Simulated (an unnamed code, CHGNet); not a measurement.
For 1T (CdI2-type) ZrS2, the machine-learned potential CHGNet-r²SCAN (trained on r²SCAN data) gives:

- lattice parameter a: 3.715 Å
- c axis length: 6.285 Å

### Question
What does r²SCAN-D4 in the unnamed code (PAW) give for the same quantities?

### Answer

- lattice constant a: 3.680 Å (shrinks by 0.9 %)
- lattice parameter c: 5.933 Å (falls by 5.6 %)

For comparison: lattice constant a 3.662 Å (measured, temperature not stated, not corrected to a static lattice; as tabulated in Björkman (2014), arXiv:1406.2436); lattice parameter c 5.805 Å (measured, temperature not stated, zero-point anharmonic expansion removed (computed with revB86b-DF2); no thermal correction; as tabulated in Björkman (2014), arXiv:1406.2436).

Changes are worked out from the printed values.

Unless a cell is named, each level is at its own relaxed cell (CHGNet-r²SCAN 25.04, r²SCAN-D4 23.20 Å³/atom).

The unnamed code's density-functional and Hartree–Fock values are scalar-relativistic unless marked +SOC, with PAW data made under PBE.

The unnamed code is a program for electronic structure.
